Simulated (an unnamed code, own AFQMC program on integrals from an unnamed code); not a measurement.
**CH3Si (doublet): quantum Monte Carlo beside coupled cluster at distance Si1–C2 = 2.606 Å, cc-pVDZ**

Aim: compute CH3Si (doublet) with auxiliary-field quantum Monte Carlo on the same integrals as coupled cluster, and set the energies side by side.

Method: cc-pVDZ, frozen cores; program: unnamed code, Gaussian basis, and an in-house AFQMC program on its integrals; all values are calculated.

The runs, in order: PBE (unrestricted); r2SCAN (unrestricted); PBE0 (unrestricted); B3LYP (unrestricted); wB97M-V (unrestricted); B2PLYP (unrestricted); CCSD(T) on ROHF; Phaseless AFQMC, CISD trial on ROHF; Phaseless AFQMC, single-determinant trial on ROHF; CCSD(T) on UHF; Phaseless AFQMC, CISD trial on UHF; Phaseless AFQMC, single-determinant trial on UHF.

2 further runs of the same task are left out: 1 for a known fault of the program, 1 that didn't finish.

## 1. The system

The geometry derives from a PBE0/def2-TZVP stationary point (not a proven minimum). One bond is set to the value named and the two fragments are kept rigid.

5 atoms, charge 0, spin multiplicity 2.

Atoms are counted from 1 here; the program's logs count them from 0.

Bond lengths: Si1–H3 1.488 Å, Si1–H4 1.488 Å, Si1–H5 1.492 Å. Angles: H3–Si1–H4 109.7°, H3–Si1–H5 110.2°, H4–Si1–H5 110.2°.

## 2. PBE (unrestricted)

File in.yaml:

```yaml
crystal:
  periodic: [false, false, false]
  atoms:
    - {symbol: Si, position_ang: [-0.005507, 0.000000, 0.692223]}
    - {symbol: C, position_ang: [0.030947, -0.000002, -1.913522]}
    - {symbol: H, position_ang: [0.627664, -1.216386, 1.269337]}
    - {symbol: H, position_ang: [0.627859, 1.216284, 1.269338]}
    - {symbol: H, position_ang: [-1.470842, 0.000118, 0.974730]}
basis:
  gaussian: {orbitals: cc-pVDZ}
magnetization: {spin_polarized: true, initial_magnetization: 1}
hamiltonian: {xc: {name: PBE}}
output: {orbitals: {seedname: orbitals}}
```

Command:

```console
$ dft run in.yaml --threads 1 --pin off --events-out ev --progress --plain --max-ram 1382MiB
```

What it wrote:

```text
Functional definition: PBE
  name "PBE"
  cite "Perdew, Burke & Ernzerhof, Phys. Rev. Lett. 77, 3865 (1996) doi:10.1103/PhysRevLett.77.3865"
  parent pbe
  parameter kappa = 0.804
  parameter beta = 0.06672455060314922
  exchange = pbe_x(kappa = kappa, mu = beta*pi^2/3)
  correlation = pbe_c(beta = beta)
592 factors; their error is unknown
mean field evaluation 1: about -8949.5799 eV, gradient 8.5e0 eV
mean field evaluation 2: about -8950.0718 eV, gradient 3.9e0 eV
mean field evaluation 4: about -8950.2034 eV, gradient 1.3e0 eV
mean field evaluation 8: about -8950.2060 eV, gradient 2.5e-2 eV
mean field evaluation 16: about -8950.2217 eV, gradient 3.1e-1 eV
mean field evaluation 32: about -8948.7569 eV, gradient 7.0e0 eV
mean field evaluation 64: about -8950.2403 eV, gradient 3.1e-4 eV
mean field evaluation 96: about -8949.2765 eV, gradient 7.7e-3 eV
mean field evaluation 128: about -8950.2239 eV, gradient 2.3e-1 eV
mean field evaluation 160: about -8950.2355 eV, gradient 4.1e-1 eV
mean field -8950.24027027 eV, -328.9152632415 hartree, gradient 1.7e-6 eV, S^2 1.031468; 13 other end points of the search recorded, 0 dependent functions left out
reference -8950.24030060 eV, -328.9152643564 hartree; 12, 11 occupied and 35, 36 virtual orbitals, 592 factors
Total energy: -8950.24030060 eV, -328.9152643564 hartree
```

It took 11 s on 1 thread of Arm Neoverse V2, shared host.

From the report: ⟨S²⟩ of the determinant 1.031 (pure doublet: 0.75).

## 3. r2SCAN (unrestricted)

in.yaml: that of step 2 with these lines changed.

```diff
@@ -11,3 +11,2 @@
 magnetization: {spin_polarized: true, initial_magnetization: 1}
-hamiltonian: {xc: {name: PBE}}
-output: {orbitals: {seedname: orbitals}}
+hamiltonian: {xc: {name: r2SCAN}}
```

The command is unchanged.

What it wrote (excerpt; [...] marks lines left out):

```text
Functional definition: r2SCAN
  name "r2SCAN"
  cite "Furness, Kaplan, Ning, Perdew & Sun, J. Phys. Chem. Lett. 11, 8208 (2020) doi:10.1021/acs.jpclett.0c02405"
  cite "Furness, Kaplan, Ning, Perdew & Sun, J. Phys. Chem. Lett. 11, 9248 (2020) doi:10.1021/acs.jpclett.0c03077"
  parent r2scan
[...]
592 factors; their error is unknown
[...]
mean field -8954.53284199 eV, -329.0730123429 hartree, gradient 7.8e-6 eV, S^2 1.196142; 7 other end points of the search recorded, 0 dependent functions left out
reference -8954.53285147 eV, -329.0730126911 hartree; 12, 11 occupied and 35, 36 virtual orbitals, 592 factors
Total energy: -8954.53285147 eV, -329.0730126911 hartree
```

Run time: 13 s. Hardware: 1 thread of Arm Neoverse V2, shared host.

From the report: ⟨S²⟩ of the determinant 1.196 (pure doublet: 0.75).

## 4. PBE0 (unrestricted)

in.yaml: that of step 3 with these lines changed.

```diff
@@ -11,2 +11,3 @@
 magnetization: {spin_polarized: true, initial_magnetization: 1}
-hamiltonian: {xc: {name: r2SCAN}}
+hamiltonian: {xc: {name: PBE0}}
+output: {orbitals: {seedname: orbitals}}
```

The command is unchanged.

What it wrote (excerpt; [...] marks lines left out):

```text
Functional definition: PBE0
  name "PBE0"
  cite "Adamo & Barone, J. Chem. Phys. 110, 6158 (1999) doi:10.1063/1.478522"
  cite "Perdew, Burke & Ernzerhof, Phys. Rev. Lett. 77, 3865 (1996) doi:10.1103/PhysRevLett.77.3865"
  parent pbe
[...]
444 factors; integrals over basis functions are off by at most 1.2e-3 eV
[...]
mean field -8951.14427463 eV, -328.9484847892 hartree, gradient 2.1e-6 eV, S^2 1.051336; 8 other end points of the search recorded, 0 dependent functions left out
reference -8951.14429725 eV, -328.9484856205 hartree; 12, 11 occupied and 35, 36 virtual orbitals, 444 factors
Total energy: -8951.14429725 eV, -328.9484856205 hartree
```

It took 7 s on 1 thread of Arm Neoverse V2, shared host.

From the report: ⟨S²⟩ of the determinant 1.051 (pure doublet: 0.75).

## 5. B3LYP (unrestricted)

in.yaml: that of step 4 with these lines changed.

```diff
@@ -11,3 +11,2 @@
 magnetization: {spin_polarized: true, initial_magnetization: 1}
-hamiltonian: {xc: {name: PBE0}}
-output: {orbitals: {seedname: orbitals}}
+hamiltonian: {xc: {name: B3LYP}}
```

Launched as before.

What it wrote (excerpt; [...] marks lines left out):

```text
Functional definition: B3LYP
  name "B3LYP"
  cite "Stephens, Devlin, Chabalowski & Frisch, J. Phys. Chem. 98, 11623 (1994) doi:10.1021/j100096a001"
  cite "Becke, Phys. Rev. A 38, 3098 (1988) doi:10.1103/PhysRevA.38.3098"
  cite "Lee, Yang & Parr, Phys. Rev. B 37, 785 (1988) doi:10.1103/PhysRevB.37.785"
  cite "Vosko, Wilk & Nusair, Can. J. Phys. 58, 1200 (1980) doi:10.1139/p80-159"
[...]
444 factors; integrals over basis functions are off by at most 1.2e-3 eV
[...]
mean field -8956.71500439 eV, -329.1532053320 hartree, gradient 2.0e-6 eV, S^2 0.947684; 5 other end points of the search recorded, 0 dependent functions left out
reference -8956.71521910 eV, -329.1532132223 hartree; 12, 11 occupied and 35, 36 virtual orbitals, 444 factors
Total energy: -8956.71521910 eV, -329.1532132223 hartree
```

It took 4.4 s on 1 thread of Arm Neoverse V2, shared host.

From the report: ⟨S²⟩ of the determinant 0.948 (pure doublet: 0.75).

## 6. wB97M-V (unrestricted)

in.yaml: that of step 5 with these lines changed.

```diff
@@ -11,2 +11,3 @@
 magnetization: {spin_polarized: true, initial_magnetization: 1}
-hamiltonian: {xc: {name: B3LYP}}
+hamiltonian: {xc: {name: wB97M-V}}
+output: {orbitals: {seedname: orbitals}}
```

Launched as before.

What it wrote (excerpt; [...] marks lines left out):

```text
Functional definition: wB97M-V
  name "wB97M-V"
  cite "Mardirossian & Head-Gordon, J. Chem. Phys. 144, 214110 (2016) doi:10.1063/1.4952647"
  cite "Becke, J. Chem. Phys. 107, 8554 (1997) doi:10.1063/1.475007"
  cite "Vydrov & Van Voorhis, J. Chem. Phys. 133, 244103 (2010) doi:10.1063/1.3521275"
  # Of w^i u^j: cxij and so on, Table III.
[...]
  gx(w, u) = 1 - cx + cx01*u + cx10*w
  gss(w, u) = css00 + css04*u^4 + css10*w + css20*w^2 + css43*w^4*u^3
  gos(w, u) = cos00 + cos10*w + (cos20 + cos21*u)*w^2 + (cos60 + cos61*u)*w^6
[...]
      + integral(e_c_pw_mod_opposite_spin*gos(b97_w_opposite, b97_u_opposite)) + vv10(b, c)
444 factors; integrals over basis functions are off by at most 1.2e-3 eV
162 factors; integrals over basis functions are off by at most 2.9e-5 eV
[...]
mean field -8954.54816291 eV, -329.0735753764 hartree, gradient 4.4e-6 eV, S^2 0.794477; 3 other end points of the search recorded, 0 dependent functions left out
reference -8954.54819762 eV, -329.0735766517 hartree; 12, 11 occupied and 35, 36 virtual orbitals, 444 factors
Total energy: -8954.54819762 eV, -329.0735766517 hartree
```

Wall time 15 s (1 thread of Arm Neoverse V2, shared host).

From the report: ⟨S²⟩ of the determinant 0.794 (pure doublet: 0.75).

## 7. B2PLYP (unrestricted)

in.yaml: that of step 6 with these lines changed.

```diff
@@ -11,3 +11,3 @@
 magnetization: {spin_polarized: true, initial_magnetization: 1}
-hamiltonian: {xc: {name: wB97M-V}}
-output: {orbitals: {seedname: orbitals}}
+hamiltonian: {xc: {name: B2PLYP}}
+correlation: {electrons: outside_noble_gas}
```

Launched as before.

What it wrote (excerpt; [...] marks lines left out):

```text
Functional definition: B2PLYP
  name "B2PLYP"
  cite "Grimme, J. Chem. Phys. 124, 034108 (2006) doi:10.1063/1.2148954"
  cite "Becke, Phys. Rev. A 38, 3098 (1988) doi:10.1103/PhysRevA.38.3098"
  cite "Lee, Yang & Parr, Phys. Rev. B 37, 785 (1988) doi:10.1103/PhysRevB.37.785"
[...]
444 factors; integrals over basis functions are off by at most 1.2e-3 eV
[...]
mean field -8949.56099323 eV, -328.8903002709 hartree, gradient 2.1e-6 eV, S^2 1.094695; 11 other end points of the search recorded, 0 dependent functions left out
6 core orbitals not correlated: weight in the atoms' cores, before any rotation towards them, 1.000 or more for the frozen orbitals, at most 0.000 for the correlated occupied ones
reference -8949.56113009 eV, -328.8903053005 hartree; 6, 5 occupied and 35, 36 virtual orbitals, 444 factors
second order -6.04892441 eV of doubles, -0.00000000 eV of singles
Total energy: -8951.19433968 eV, -328.9503246460 hartree
```

Wall time 9.5 s (1 thread of Arm Neoverse V2, shared host).

From the report: ⟨S²⟩ of the determinant 1.095 (pure doublet: 0.75).

## 8. CCSD(T) on ROHF

in.yaml: that of step 7 with these lines changed.

```diff
@@ -10,4 +10,3 @@
   gaussian: {orbitals: cc-pVDZ}
-magnetization: {spin_polarized: true, initial_magnetization: 1}
-hamiltonian: {xc: {name: B2PLYP}}
-correlation: {electrons: outside_noble_gas}
+magnetization: {spin_polarized: false, initial_magnetization: 1}
+correlation: {method: ccsd_t, electrons: outside_noble_gas, hamiltonian_folder: ham}
```

Same command.

What it wrote (excerpt; [...] marks lines left out):

```text
Functional definition: HF
  name "HF"
  cite "Fock, Z. Phys. 61, 126 (1930) doi:10.1007/BF01340294"
  parent pbe
[...]
444 factors; integrals over basis functions are off by at most 1.2e-3 eV
[...]
mean field -8933.63466616 eV, -328.3050185462 hartree, gradient 1.5e-6 eV, S^2 0.750000; 11 other end points of the search recorded, 0 dependent functions left out
[...]
determinant -8933.63466616 eV, -328.3050185462 hartree, with singles and doubles -8940.16050749 eV, -328.5448387917 hartree
determinant -8933.61995652 eV, -328.3044779772 hartree, with singles and doubles -8940.14396590 eV, -328.5442308996 hartree
determinant -8931.65224192 eV, -328.2321657991 hartree, with singles and doubles -8937.93338625 eV, -328.4629935957 hartree
determinant -8931.60776231 eV, -328.2305312038 hartree, with singles and doubles -8937.85462871 eV, -328.4600993096 hartree
determinant -8930.31200531 eV, -328.1829130122 hartree, with singles and doubles -8936.57436674 eV, -328.4130505500 hartree
determinant -8933.63466616 eV, -328.3050185462 hartree, with singles and doubles -8940.16246320 eV, -328.5449106627 hartree
determinant -8933.61995652 eV, -328.3044779772 hartree, with singles and doubles -8940.14586541 eV, -328.5443007052 hartree
[...]
unrestricted determinant -8934.12077653 eV, -328.3228827730 hartree, S^2 1.4606
6 core orbitals not correlated: weight in the atoms' cores, before any rotation towards them, 1.000 or more for the frozen orbitals, at most 0.000 for the correlated occupied ones
reference -8933.63466616 eV, -328.3050185462 hartree; 6, 5 occupied and 35, 36 virtual orbitals, 444 factors
second order -4.99874151 eV of doubles, -0.07080567 eV of singles
cycle   1  -6.52779410 eV  change    2.9e-6 eV  update   3.9e-6
perturbative correction -0.20893290 eV, -0.0076781423 hartree
Total energy: -8940.37139316 eV, -328.5525886971 hartree
```

Run time: 6 s. Hardware: 1 thread of Arm Neoverse V2, shared host.

From the report: correlation -6.7367 eV; T1 0.025; largest double amplitude 0.17.

This run also writes the integrals to the folder ham.

## 9. Phaseless AFQMC, CISD trial on ROHF

It reads the integrals that the CCSD(T) run on this determinant wrote.

Command:

```console
$ afqmc ham --method phaseless --trial cisd --walkers 60 --populations 1 --least-time 40 --time-step 0.005 --steps-per-block 50 --equilibration-blocks 40 --max-blocks 300 --target-error 0.0008 --factor-cut 1e-05 --start spin_pure --seed 2778 --release-times 0.24,0.51,0.99,1.62,2.4 --release-step 0.03 --release-every 4 --taylor-order 6
```

What it wrote:

```text
orbitals 41  electrons 6 5  factors 301 of 444
reference energy -328.30501855 Eh
CCSD correlation -0.23989151 Eh in 20 cycles, weight of the determinant in the CISD state 0.8391
energy of the start -328.544910 Eh
 block  time / (1/Eh)  mean weight  energy / Eh
     1     0.250  1.0001  -328.540539
     2     0.500  0.9987  -328.541560
     3     0.750  0.9994  -328.542380
     4     1.000  1.0027  -328.545349
     5     1.250  0.9990  -328.547875
     6     1.500  1.0011  -328.547959
     7     1.750  0.9980  -328.548817
     8     2.000  1.0004  -328.547587
     9     2.250  0.9984  -328.549606
    10     2.500  0.9994  -328.551041
    11     2.750  0.9990  -328.553691
    16     4.000  1.0011  -328.549121
    21     5.250  1.0024  -328.551071
    26     6.500  1.0007  -328.554786
    31     7.750  1.0001  -328.552860
    36     9.000  1.0010  -328.548367
    41    10.250  0.9999  -328.554395
    46    11.500  1.0008  -328.552202
    51    12.750  1.0009  -328.551295
    56    14.000  0.9997  -328.553211
    61    15.250  0.9995  -328.550315
    66    16.500  0.9994  -328.559786
    71    17.750  1.0011  -328.569864
    76    19.000  0.9994  -328.560699
    81    20.250  1.0008  -328.552986
    86    21.500  1.0010  -328.549167
    91    22.750  0.9996  -328.549279
    96    24.000  1.0005  -328.554865
   101    25.250  0.9995  -328.551193
   106    26.500  0.9995  -328.548568
   111    27.750  0.9996  -328.559133
   116    29.000  1.0000  -328.546888
   121    30.250  1.0000  -328.549113
   126    31.500  1.0004  -328.547301
   131    32.750  1.0037  -328.551053
   136    34.000  1.0002  -328.546963
   141    35.250  0.9972  -328.551323
   146    36.500  0.9991  -328.555046
   151    37.750  0.9976  -328.548202
   156    39.000  1.0007  -328.549372
   161    40.250  1.0000  -328.550309
   166    41.500  1.0004  -328.550641
   171    42.750  1.0005  -328.546490
   176    44.000  0.9977  -328.550946
   181    45.250  1.0025  -328.556931
   186    46.500  1.0004  -328.555362
   191    47.750  1.0009  -328.552208
   196    49.000  0.9986  -328.553110
blocks merged  error / Eh  count
     1  0.000352  160
     2  0.000438  80
     4  0.000540  40
     8  0.000574  20
    16  0.000449  10
released: time / (1/Eh)  energy / Eh  error  mean overlap
  0.24  -328.553095  0.000607  1.0081
  0.51  -328.554069  0.000518  1.0027
  0.99  -328.553875  0.000525  1.0261
  1.62  -328.554419  0.000782  0.9992
  2.40  -328.554531  0.001035  1.0194
energy -328.553091 +/- 0.000574 Eh
```

Hardware: 1 thread of Arm Neoverse V2, shared host.

Energy -8940.3851 ± 0.0156 eV. Caveats: constraint bias not in the error.

## 10. Phaseless AFQMC, single-determinant trial on ROHF

It reads the integrals that the CCSD(T) run on this determinant wrote.

Command:

```console
$ afqmc ham --method phaseless --trial hf --walkers 120 --populations 1 --least-time 40 --time-step 0.005 --steps-per-block 20 --equilibration-blocks 160 --max-blocks 600 --target-error 0.0024000000000000002 --factor-cut 1e-05 --start spin_pure --seed 9056 --taylor-order 6
```

What it wrote:

```text
orbitals 41  electrons 6 5  factors 301 of 444
reference energy -328.30501855 Eh
CCSD correlation -0.23989151 Eh in 20 cycles, weight of the determinant in the CISD state 0.8391
energy of the start -328.305020 Eh
 block  time / (1/Eh)  mean weight  energy / Eh
     1     0.100  1.0013  -328.344199
     2     0.200  1.0017  -328.373453
     3     0.300  1.0026  -328.400198
     4     0.400  1.0011  -328.418863
     5     0.500  1.0015  -328.432690
     6     0.600  1.0010  -328.450511
     7     0.700  1.0002  -328.462912
     8     0.800  1.0011  -328.476269
     9     0.900  0.9989  -328.472540
    10     1.000  0.9999  -328.479019
    15     1.500  1.0009  -328.509436
    29     2.900  0.9972  -328.536997
    43     4.300  0.9992  -328.543304
    57     5.700  1.0003  -328.539480
    71     7.100  1.0016  -328.590999
    85     8.500  0.9999  -328.538512
    99     9.900  0.9997  -328.571601
   113    11.300  0.9995  -328.528554
   127    12.700  0.9997  -328.564056
   141    14.100  1.0012  -328.565393
   155    15.500  0.9997  -328.538659
   169    16.900  1.0007  -328.552145
   183    18.300  0.9997  -328.533831
   197    19.700  0.9995  -328.549286
   211    21.100  0.9998  -328.540011
   225    22.500  1.0002  -328.527306
   239    23.900  0.9996  -328.543858
   253    25.300  0.9930  -328.543280
   267    26.700  0.9991  -328.564236
   281    28.100  1.0013  -328.553330
   295    29.500  0.9986  -328.555662
   309    30.900  0.9996  -328.547206
   323    32.300  1.0013  -328.557545
   337    33.700  1.0007  -328.550765
   351    35.100  1.0000  -328.558981
   365    36.500  1.0003  -328.523810
   379    37.900  0.9977  -328.534234
   393    39.300  1.0004  -328.535947
   407    40.700  0.9971  -328.538767
   421    42.100  0.9980  -328.526198
   435    43.500  0.9995  -328.519408
   449    44.900  1.0002  -328.560988
   463    46.300  1.0021  -328.558205
   477    47.700  0.9993  -328.528568
   491    49.100  0.9995  -328.512767
   505    50.500  1.0008  -328.554288
   519    51.900  0.9982  -328.561134
   533    53.300  1.0020  -328.546271
   547    54.700  0.9986  -328.551959
blocks merged  error / Eh  count
     1  0.000826  400
     2  0.001088  200
     4  0.001414  100
     8  0.001818  50
    16  0.002254  25
    32  0.002606  12
energy -328.546359 +/- 0.002254 Eh
```

Energy -8940.2019 ± 0.0613 eV. Caveats: constraint bias not in the error.

## 11. CCSD(T) on UHF

in.yaml: that of step 8 with these lines changed.

```diff
@@ -10,3 +10,3 @@
   gaussian: {orbitals: cc-pVDZ}
-magnetization: {spin_polarized: false, initial_magnetization: 1}
+magnetization: {spin_polarized: true, initial_magnetization: 1}
 correlation: {method: ccsd_t, electrons: outside_noble_gas, hamiltonian_folder: ham}
```

Command:

```console
$ dft run in.yaml --threads 1 --pin off --events-out ev --progress --plain --max-ram 1382MiB
```

What it wrote (excerpt; [...] marks lines left out):

```text
Functional definition: HF
  name "HF"
  cite "Fock, Z. Phys. 61, 126 (1930) doi:10.1007/BF01340294"
  parent pbe
[...]
444 factors; integrals over basis functions are off by at most 1.2e-3 eV
[...]
mean field -8934.12077653 eV, -328.3228827730 hartree, gradient 2.7e-6 eV, S^2 1.460629; 32 other end points of the search recorded, 0 dependent functions left out
determinant -8934.12077653 eV, -328.3228827730 hartree, with singles and doubles -8940.02591903 eV, -328.5398927572 hartree
determinant -8934.09994584 eV, -328.3221172593 hartree, with singles and doubles -8940.02733092 eV, -328.5399446432 hartree
determinant -8934.05084531 eV, -328.3203128478 hartree, with singles and doubles -8940.14516712 eV, -328.5442750437 hartree
determinant -8934.03716656 eV, -328.3198101631 hartree, with singles and doubles -8940.12929530 eV, -328.5436917649 hartree
[...]
determinant -8934.03716656 eV, -328.3198101631 hartree, with singles and doubles -8940.14128711 eV, -328.5441324559 hartree
determinant -8933.70135886 eV, -328.3074694577 hartree, with singles and doubles -8940.10817950 eV, -328.5429157736 hartree
determinant -8933.68966220 eV, -328.3070396136 hartree, with singles and doubles -8940.13355778 eV, -328.5438484083 hartree
[...]
6 core orbitals not correlated: weight in the atoms' cores, before any rotation towards them, 1.000 or more for the frozen orbitals, at most 0.000 for the correlated occupied ones
reference -8934.05084531 eV, -328.3203128479 hartree; 6, 5 occupied and 35, 36 virtual orbitals, 444 factors
second order -4.45734426 eV of doubles, -0.00000000 eV of singles
cycle   1  -6.10708702 eV  change   -5.0e-6 eV  update   8.1e-6
cycle   2  -6.10708496 eV  change    2.1e-6 eV  update   5.6e-6
perturbative correction -0.19082450 eV, -0.0070126710 hartree
Total energy: -8940.34875477 eV, -328.5517567516 hartree
```

Wall time 16 s (1 thread of Arm Neoverse V2, shared host).

From the report: ⟨S²⟩ of the determinant 1.209 (pure doublet: 0.75); correlation -6.2979 eV; T1 0.060; largest double amplitude 0.17.

This run also writes the integrals to the folder ham.

[end of part 1 of 2]
